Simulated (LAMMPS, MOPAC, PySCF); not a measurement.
**Cubic BN, bulk modulus**

Reference value: 410 GPa (measured, 0 K value with the zero-point phonon effect removed, our sources range from 388 to 410; as tabulated in Mejia-Rodriguez and Trickey (2018), arXiv:1807.09216).

```json
[
 {"level (code)": "ExTeP BN.extep (LAMMPS)", "value (GPa)": "402", "cell (Å³/atom)": "5.63", "error (%)": "-2.0"},
 {"level (code)": "Tersoff BNC.tersoff (LAMMPS)", "value (GPa)": "466", "cell (Å³/atom)": "5.33", "error (%)": "+13.7"},
 {"level (code)": "PM6 semi-empirical Hartree-Fock (MOPAC)", "value (GPa)": "549", "cell (Å³/atom)": "6.02", "error (%)": "+34"},
 {"level (code)": "PBE (PySCF)", "value (GPa)": "374 ± 10", "cell (Å³/atom)": "5.96", "error (%)": "-8.8"},
 {"level (code)": "PBE0 (PySCF)", "value (GPa)": "401 ± 10", "cell (Å³/atom)": "5.84", "error (%)": "-2.2"},
 {"level (code)": "Hartree–Fock (PySCF)", "value (GPa)": "433 ± 10", "cell (Å³/atom)": "5.81", "error (%)": "+5.6"},
 {"level (code)": "MP2 (PySCF)", "value (GPa)": "399 ± 10", "cell (Å³/atom)": "5.81", "error (%)": "-2.7"},
 {"level (code)": "CCSD (PySCF)", "value (GPa)": "400 ± 10", "cell (Å³/atom)": "5.81", "error (%)": "-2.4"},
 {"level (code)": "CCSD(T) (PySCF)", "value (GPa)": "392 ± 10", "cell (Å³/atom)": "5.85", "error (%)": "-4.4"}
]
```

Leaving aside ExTeP BN.extep (such potentials are often fitted to it), Tersoff BNC.tersoff (doubt noted below): Once the reference is moved by up to 5.3 % (a margin picked here for doubts on the reference and the settings) and values within 1.7 % count as equal, the nearest can be PBE0 (-2.2 %), CCSD (-2.4 %), MP2 (-2.7 %), CCSD(T) (-4.4 %) or Hartree–Fock (+5.6 %). Among them PM6 semi-empirical Hartree-Fock (MOPAC) (+34 %) misses by most. Within 15 %: PBE, PBE0, Hartree–Fock, MP2, CCSD, CCSD(T).

A ± on a computed value is a rough bar: the spread of its extrapolation, a floor set from checks against published values, or a statistical error. Tersoff BNC.tersoff: the potential file covers more elements than this solid holds. PM6 semi-empirical Hartree-Fock (MOPAC): the method was fitted mainly to molecules. PM6 semi-empirical Hartree-Fock (MOPAC): the run uses a supercell at the zone centre in place of a k mesh. Each level is taken at its own relaxed cell.

Empirical potentials (ExTeP BN.extep, Tersoff BNC.tersoff) are fitted to chosen data: where that held the value shown, agreement is built in, and what lay outside the fit can be far off.

Differences are worked out from the printed values.
